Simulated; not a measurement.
# AlNH (quartet): PBE, r2SCAN, PBE0, B3LYP, wB97M-V, HSE06, B2PLYP over vertical spin and charge gaps, cc-pVDZ, part 2 of 3

Gaussian basis; cc-pVDZ, all electrons in the functionals, frozen cores in the correlation of double hybrids and RPA. The steps go on from the part before.

**14. PBE0, charge 0, sextet**

in.yaml

```yaml
crystal:
  periodic: [false, false, false]
  atoms:
    - {symbol: Al, position_ang: [0.000000, -0.031887, 0.689947]}
    - {symbol: N, position_ang: [0.000000, 0.120874, -1.212902]}
    - {symbol: H, position_ang: [0.000000, -0.826124, -1.614269]}
basis:
  gaussian: {orbitals: cc-pVDZ}
magnetization: {spin_polarized: true, initial_magnetization: 5}
hamiltonian: {xc: {name: PBE0}}
output: {orbitals: {seedname: orbitals}}
```

Launch:

```bash
> dft run in.yaml --threads 1 --pin off --events-out ev --progress --plain --max-ram 4096MiB --backend cpu
```

Standard output (excerpt; [...] marks lines left out):

```text
Functional definition: PBE0
  name "PBE0"
  cite "Adamo & Barone, J. Chem. Phys. 110, 6158 (1999) doi:10.1063/1.478522"
  cite "Perdew, Burke & Ernzerhof, Phys. Rev. Lett. 77, 3865 (1996) doi:10.1103/PhysRevLett.77.3865"
  parent pbe
[...]
362 factors; integrals over basis functions are off by at most 1.3e-3 eV
[...]
mean field -8089.14920161 eV, -297.2707501369 hartree, gradient 3.7e-5 eV, S^2 8.755140; 0 other end points of the search recorded, 0 dependent functions left out
reference -8089.14922649 eV, -297.2707510511 hartree; 13, 8 occupied and 24, 29 virtual orbitals, 362 factors
Total energy: -8089.14922649 eV, -297.2707510511 hartree
```

Wall time 0.97 s (1 thread of AMD EPYC 7R13, shared host).

From the report: ⟨S²⟩ of the determinant 8.755 (pure sextet: 8.75).

From charge 0, quartet: +104.8 kcal/mol.

**15. PBE0, charge 1, triplet**

Edit in.yaml of step 14 so:

```diff
@@ -8,3 +8,4 @@
   gaussian: {orbitals: cc-pVDZ}
-magnetization: {spin_polarized: true, initial_magnetization: 5}
+total_charge: 1
+magnetization: {spin_polarized: true, initial_magnetization: 2}
 hamiltonian: {xc: {name: PBE0}}
```

Launched as before.

Standard output (excerpt; [...] marks lines left out):

```text
Functional definition: PBE0
  name "PBE0"
  cite "Adamo & Barone, J. Chem. Phys. 110, 6158 (1999) doi:10.1063/1.478522"
  cite "Perdew, Burke & Ernzerhof, Phys. Rev. Lett. 77, 3865 (1996) doi:10.1103/PhysRevLett.77.3865"
  parent pbe
[...]
362 factors; integrals over basis functions are off by at most 1.3e-3 eV
[...]
mean field -8087.80886068 eV, -297.2214935161 hartree, gradient 4.7e-5 eV, S^2 2.023253; 1 other end points of the search recorded, 0 dependent functions left out
reference -8087.80888337 eV, -297.2214943500 hartree; 11, 9 occupied and 26, 28 virtual orbitals, 362 factors
Total energy: -8087.80888337 eV, -297.2214943500 hartree
```

Wall time 1 s (1 thread of AMD EPYC 7R13, shared host).

From the report: ⟨S²⟩ of the determinant 2.023 (pure triplet: 2.00).

From charge 0, quartet: +135.7 kcal/mol.

**16. PBE0, charge 1, quintet**

Edit in.yaml of step 15 so:

```diff
@@ -9,3 +9,3 @@
 total_charge: 1
-magnetization: {spin_polarized: true, initial_magnetization: 2}
+magnetization: {spin_polarized: true, initial_magnetization: 4}
 hamiltonian: {xc: {name: PBE0}}
```

Same command.

Standard output (excerpt; [...] marks lines left out):

```text
Functional definition: PBE0
  name "PBE0"
  cite "Adamo & Barone, J. Chem. Phys. 110, 6158 (1999) doi:10.1063/1.478522"
  cite "Perdew, Burke & Ernzerhof, Phys. Rev. Lett. 77, 3865 (1996) doi:10.1103/PhysRevLett.77.3865"
  parent pbe
[...]
362 factors; integrals over basis functions are off by at most 1.3e-3 eV
[...]
mean field -8083.22504721 eV, -297.0530414783 hartree, gradient 8.4e-6 eV, S^2 6.004983; 1 other end points of the search recorded, 0 dependent functions left out
reference -8083.22507320 eV, -297.0530424333 hartree; 12, 8 occupied and 25, 29 virtual orbitals, 362 factors
Total energy: -8083.22507320 eV, -297.0530424333 hartree
```

Run time: 1.3 s. Hardware: 1 thread of AMD EPYC 7R13, shared host.

From the report: ⟨S²⟩ of the determinant 6.005 (pure quintet: 6.00).

From charge 0, quartet: +241.4 kcal/mol.

**17. B3LYP, charge 0, quartet**

Edit in.yaml of step 16 so:

```diff
@@ -8,5 +8,3 @@
   gaussian: {orbitals: cc-pVDZ}
-total_charge: 1
-magnetization: {spin_polarized: true, initial_magnetization: 4}
-hamiltonian: {xc: {name: PBE0}}
-output: {orbitals: {seedname: orbitals}}
+magnetization: {spin_polarized: true, initial_magnetization: 3}
+hamiltonian: {xc: {name: B3LYP}}
```

The command is unchanged.

Standard output (excerpt; [...] marks lines left out):

```text
Functional definition: B3LYP
  name "B3LYP"
  cite "Stephens, Devlin, Chabalowski & Frisch, J. Phys. Chem. 98, 11623 (1994) doi:10.1021/j100096a001"
  cite "Becke, Phys. Rev. A 38, 3098 (1988) doi:10.1103/PhysRevA.38.3098"
  cite "Lee, Yang & Parr, Phys. Rev. B 37, 785 (1988) doi:10.1103/PhysRevB.37.785"
  cite "Vosko, Wilk & Nusair, Can. J. Phys. 58, 1200 (1980) doi:10.1139/p80-159"
[...]
362 factors; integrals over basis functions are off by at most 1.3e-3 eV
[...]
mean field -8098.99797782 eV, -297.6326859869 hartree, gradient 8.5e-6 eV, S^2 3.757570; 5 other end points of the search recorded, 0 dependent functions left out
reference -8098.99815800 eV, -297.6326926085 hartree; 12, 9 occupied and 25, 28 virtual orbitals, 362 factors
Total energy: -8098.99815800 eV, -297.6326926085 hartree
```

Run time: 2.5 s. Hardware: 1 thread of AMD EPYC 7R13, shared host.

From the report: ⟨S²⟩ of the determinant 3.758 (pure quartet: 3.75).

**18. B3LYP, charge 0, doublet**

Edit in.yaml of step 17 so:

```diff
@@ -8,3 +8,3 @@
   gaussian: {orbitals: cc-pVDZ}
-magnetization: {spin_polarized: true, initial_magnetization: 3}
+magnetization: {spin_polarized: true, initial_magnetization: 1}
 hamiltonian: {xc: {name: B3LYP}}
```

The command is unchanged.

Standard output (excerpt; [...] marks lines left out):

```text
Functional definition: B3LYP
  name "B3LYP"
  cite "Stephens, Devlin, Chabalowski & Frisch, J. Phys. Chem. 98, 11623 (1994) doi:10.1021/j100096a001"
  cite "Becke, Phys. Rev. A 38, 3098 (1988) doi:10.1103/PhysRevA.38.3098"
  cite "Lee, Yang & Parr, Phys. Rev. B 37, 785 (1988) doi:10.1103/PhysRevB.37.785"
  cite "Vosko, Wilk & Nusair, Can. J. Phys. 58, 1200 (1980) doi:10.1139/p80-159"
[...]
362 factors; integrals over basis functions are off by at most 1.3e-3 eV
[...]
mean field -8101.51015811 eV, -297.7250069097 hartree, gradient 8.6e-6 eV, S^2 0.778165; 4 other end points of the search recorded, 0 dependent functions left out
reference -8101.51033701 eV, -297.7250134842 hartree; 11, 10 occupied and 26, 27 virtual orbitals, 362 factors
Total energy: -8101.51033701 eV, -297.7250134842 hartree
```

Wall time 2.9 s (1 thread of AMD EPYC 7R13, shared host).

From the report: ⟨S²⟩ of the determinant 0.778 (pure doublet: 0.75).

From charge 0, quartet: -57.9 kcal/mol.

**19. B3LYP, charge 0, sextet**

Edit in.yaml of step 18 so:

```diff
@@ -8,3 +8,3 @@
   gaussian: {orbitals: cc-pVDZ}
-magnetization: {spin_polarized: true, initial_magnetization: 1}
+magnetization: {spin_polarized: true, initial_magnetization: 5}
 hamiltonian: {xc: {name: B3LYP}}
```

Launched as before.

Standard output (excerpt; [...] marks lines left out):

```text
Functional definition: B3LYP
  name "B3LYP"
  cite "Stephens, Devlin, Chabalowski & Frisch, J. Phys. Chem. 98, 11623 (1994) doi:10.1021/j100096a001"
  cite "Becke, Phys. Rev. A 38, 3098 (1988) doi:10.1103/PhysRevA.38.3098"
  cite "Lee, Yang & Parr, Phys. Rev. B 37, 785 (1988) doi:10.1103/PhysRevB.37.785"
  cite "Vosko, Wilk & Nusair, Can. J. Phys. 58, 1200 (1980) doi:10.1139/p80-159"
[...]
362 factors; integrals over basis functions are off by at most 1.3e-3 eV
[...]
mean field -8094.10534345 eV, -297.4528849901 hartree, gradient 2.3e-5 eV, S^2 8.754851; 0 other end points of the search recorded, 0 dependent functions left out
reference -8094.10553387 eV, -297.4528919879 hartree; 13, 8 occupied and 24, 29 virtual orbitals, 362 factors
Total energy: -8094.10553387 eV, -297.4528919879 hartree
```

It took 1 s on 1 thread of AMD EPYC 7R13, shared host.

From the report: ⟨S²⟩ of the determinant 8.755 (pure sextet: 8.75).

From charge 0, quartet: +112.8 kcal/mol.

**20. B3LYP, charge 1, triplet**

Edit in.yaml of step 19 so:

```diff
@@ -8,3 +8,4 @@
   gaussian: {orbitals: cc-pVDZ}
-magnetization: {spin_polarized: true, initial_magnetization: 5}
+total_charge: 1
+magnetization: {spin_polarized: true, initial_magnetization: 2}
 hamiltonian: {xc: {name: B3LYP}}
```

Same command.

Standard output (excerpt; [...] marks lines left out):

```text
Functional definition: B3LYP
  name "B3LYP"
  cite "Stephens, Devlin, Chabalowski & Frisch, J. Phys. Chem. 98, 11623 (1994) doi:10.1021/j100096a001"
  cite "Becke, Phys. Rev. A 38, 3098 (1988) doi:10.1103/PhysRevA.38.3098"
  cite "Lee, Yang & Parr, Phys. Rev. B 37, 785 (1988) doi:10.1103/PhysRevB.37.785"
  cite "Vosko, Wilk & Nusair, Can. J. Phys. 58, 1200 (1980) doi:10.1139/p80-159"
[...]
362 factors; integrals over basis functions are off by at most 1.3e-3 eV
[...]
mean field -8093.24392348 eV, -297.4212283902 hartree, gradient 6.4e-5 eV, S^2 2.017505; 0 other end points of the search recorded, 0 dependent functions left out
reference -8093.24409700 eV, -297.4212347669 hartree; 11, 9 occupied and 26, 28 virtual orbitals, 362 factors
Total energy: -8093.24409700 eV, -297.4212347669 hartree
```

Run time: 0.92 s. Hardware: 1 thread of AMD EPYC 7R13, shared host.

From the report: ⟨S²⟩ of the determinant 2.018 (pure triplet: 2.00).

From charge 0, quartet: +132.7 kcal/mol.

**21. B3LYP, charge 1, quintet**

Edit in.yaml of step 20 so:

```diff
@@ -9,3 +9,3 @@
 total_charge: 1
-magnetization: {spin_polarized: true, initial_magnetization: 2}
+magnetization: {spin_polarized: true, initial_magnetization: 4}
 hamiltonian: {xc: {name: B3LYP}}
```

Launched as before.

Standard output (excerpt; [...] marks lines left out):

```text
Functional definition: B3LYP
  name "B3LYP"
  cite "Stephens, Devlin, Chabalowski & Frisch, J. Phys. Chem. 98, 11623 (1994) doi:10.1021/j100096a001"
  cite "Becke, Phys. Rev. A 38, 3098 (1988) doi:10.1103/PhysRevA.38.3098"
  cite "Lee, Yang & Parr, Phys. Rev. B 37, 785 (1988) doi:10.1103/PhysRevB.37.785"
  cite "Vosko, Wilk & Nusair, Can. J. Phys. 58, 1200 (1980) doi:10.1139/p80-159"
[...]
362 factors; integrals over basis functions are off by at most 1.3e-3 eV
[...]
mean field -8088.33551201 eV, -297.2408475957 hartree, gradient 2.2e-6 eV, S^2 6.004704; 4 other end points of the search recorded, 0 dependent functions left out
reference -8088.33569153 eV, -297.2408541928 hartree; 12, 8 occupied and 25, 29 virtual orbitals, 362 factors
Total energy: -8088.33569153 eV, -297.2408541928 hartree
```

Run time: 2.1 s. Hardware: 1 thread of AMD EPYC 7R13, shared host.

From the report: ⟨S²⟩ of the determinant 6.005 (pure quintet: 6.00).

From charge 0, quartet: +245.9 kcal/mol.

**22. wB97M-V, charge 0, quartet**

Edit in.yaml of step 21 so:

```diff
@@ -8,4 +8,4 @@
   gaussian: {orbitals: cc-pVDZ}
-total_charge: 1
-magnetization: {spin_polarized: true, initial_magnetization: 4}
-hamiltonian: {xc: {name: B3LYP}}
+magnetization: {spin_polarized: true, initial_magnetization: 3}
+hamiltonian: {xc: {name: wB97M-V}}
+output: {orbitals: {seedname: orbitals}}
```

The command is unchanged.

Standard output (excerpt; [...] marks lines left out):

```text
Functional definition: wB97M-V
  name "wB97M-V"
  cite "Mardirossian & Head-Gordon, J. Chem. Phys. 144, 214110 (2016) doi:10.1063/1.4952647"
  cite "Becke, J. Chem. Phys. 107, 8554 (1997) doi:10.1063/1.475007"
  cite "Vydrov & Van Voorhis, J. Chem. Phys. 133, 244103 (2010) doi:10.1063/1.3521275"
  # Of w^i u^j: cxij and so on, Table III.
[...]
  gx(w, u) = 1 - cx + cx01*u + cx10*w
[...]
362 factors; integrals over basis functions are off by at most 1.3e-3 eV
116 factors; integrals over basis functions are off by at most 2.2e-5 eV
[...]
mean field -8097.26253205 eV, -297.5689095311 hartree, gradient 5.8e-6 eV, S^2 3.759197; 2 other end points of the search recorded, 0 dependent functions left out
reference -8097.26256349 eV, -297.5689106867 hartree; 12, 9 occupied and 25, 28 virtual orbitals, 362 factors
Total energy: -8097.26256349 eV, -297.5689106867 hartree
```

Run time: 5.5 s. Hardware: 1 thread of AMD EPYC 7R13, shared host.

From the report: ⟨S²⟩ of the determinant 3.759 (pure quartet: 3.75).

**23. wB97M-V, charge 0, doublet**

Edit in.yaml of step 22 so:

```diff
@@ -8,3 +8,3 @@
   gaussian: {orbitals: cc-pVDZ}
-magnetization: {spin_polarized: true, initial_magnetization: 3}
+magnetization: {spin_polarized: true, initial_magnetization: 1}
 hamiltonian: {xc: {name: wB97M-V}}
```

Launched as before.

Standard output (excerpt; [...] marks lines left out):

```text
Functional definition: wB97M-V
  name "wB97M-V"
  cite "Mardirossian & Head-Gordon, J. Chem. Phys. 144, 214110 (2016) doi:10.1063/1.4952647"
  cite "Becke, J. Chem. Phys. 107, 8554 (1997) doi:10.1063/1.475007"
  cite "Vydrov & Van Voorhis, J. Chem. Phys. 133, 244103 (2010) doi:10.1063/1.3521275"
  # Of w^i u^j: cxij and so on, Table III.
[...]
  gx(w, u) = 1 - cx + cx01*u + cx10*w
[...]
362 factors; integrals over basis functions are off by at most 1.3e-3 eV
116 factors; integrals over basis functions are off by at most 2.2e-5 eV
[...]
mean field -8100.03058595 eV, -297.6706336356 hartree, gradient 1.6e-6 eV, S^2 0.753417; 2 other end points of the search recorded, 0 dependent functions left out
reference -8100.03061834 eV, -297.6706348259 hartree; 11, 10 occupied and 26, 27 virtual orbitals, 362 factors
Total energy: -8100.03061834 eV, -297.6706348259 hartree
```

Run time: 10 s. Hardware: 1 thread of AMD EPYC 7R13, shared host.

From the report: ⟨S²⟩ of the determinant 0.753 (pure doublet: 0.75).

From charge 0, quartet: -63.8 kcal/mol.

**24. wB97M-V, charge 0, sextet**

Edit in.yaml of step 23 so:

```diff
@@ -8,3 +8,3 @@
   gaussian: {orbitals: cc-pVDZ}
-magnetization: {spin_polarized: true, initial_magnetization: 1}
+magnetization: {spin_polarized: true, initial_magnetization: 5}
 hamiltonian: {xc: {name: wB97M-V}}
```

The command is unchanged.

Standard output (excerpt; [...] marks lines left out):

```text
Functional definition: wB97M-V
  name "wB97M-V"
  cite "Mardirossian & Head-Gordon, J. Chem. Phys. 144, 214110 (2016) doi:10.1063/1.4952647"
  cite "Becke, J. Chem. Phys. 107, 8554 (1997) doi:10.1063/1.475007"
  cite "Vydrov & Van Voorhis, J. Chem. Phys. 133, 244103 (2010) doi:10.1063/1.3521275"
  # Of w^i u^j: cxij and so on, Table III.
[...]
  gx(w, u) = 1 - cx + cx01*u + cx10*w
[...]
362 factors; integrals over basis functions are off by at most 1.3e-3 eV
116 factors; integrals over basis functions are off by at most 2.2e-5 eV
[...]
mean field -8092.36299867 eV, -297.3888550005 hartree, gradient 7.7e-5 eV, S^2 8.755045; 0 other end points of the search recorded, 0 dependent functions left out
reference -8092.36303045 eV, -297.3888561684 hartree; 13, 8 occupied and 24, 29 virtual orbitals, 362 factors
Total energy: -8092.36303045 eV, -297.3888561684 hartree
```

Run time: 4.3 s. Hardware: 1 thread of AMD EPYC 7R13, shared host.

From the report: ⟨S²⟩ of the determinant 8.755 (pure sextet: 8.75).

From charge 0, quartet: +113.0 kcal/mol.

**25. wB97M-V, charge 1, triplet**

Edit in.yaml of step 24 so:

```diff
@@ -8,3 +8,4 @@
   gaussian: {orbitals: cc-pVDZ}
-magnetization: {spin_polarized: true, initial_magnetization: 5}
+total_charge: 1
+magnetization: {spin_polarized: true, initial_magnetization: 2}
 hamiltonian: {xc: {name: wB97M-V}}
```

The command is unchanged.

Standard output (excerpt; [...] marks lines left out):

```text
Functional definition: wB97M-V
  name "wB97M-V"
  cite "Mardirossian & Head-Gordon, J. Chem. Phys. 144, 214110 (2016) doi:10.1063/1.4952647"
  cite "Becke, J. Chem. Phys. 107, 8554 (1997) doi:10.1063/1.475007"
  cite "Vydrov & Van Voorhis, J. Chem. Phys. 133, 244103 (2010) doi:10.1063/1.3521275"
  # Of w^i u^j: cxij and so on, Table III.
[...]
  gx(w, u) = 1 - cx + cx01*u + cx10*w
[...]
362 factors; integrals over basis functions are off by at most 1.3e-3 eV
116 factors; integrals over basis functions are off by at most 2.2e-5 eV
[...]
mean field -8091.80031106 eV, -297.3681766124 hartree, gradient 3.6e-5 eV, S^2 2.018347; 0 other end points of the search recorded, 0 dependent functions left out
reference -8091.80034500 eV, -297.3681778596 hartree; 11, 9 occupied and 26, 28 virtual orbitals, 362 factors
Total energy: -8091.80034500 eV, -297.3681778596 hartree
```

Run time: 3.2 s. Hardware: 1 thread of AMD EPYC 7R13, shared host.

From the report: ⟨S²⟩ of the determinant 2.018 (pure triplet: 2.00).

From charge 0, quartet: +126.0 kcal/mol.

(Part 2 of 3 ends here.)
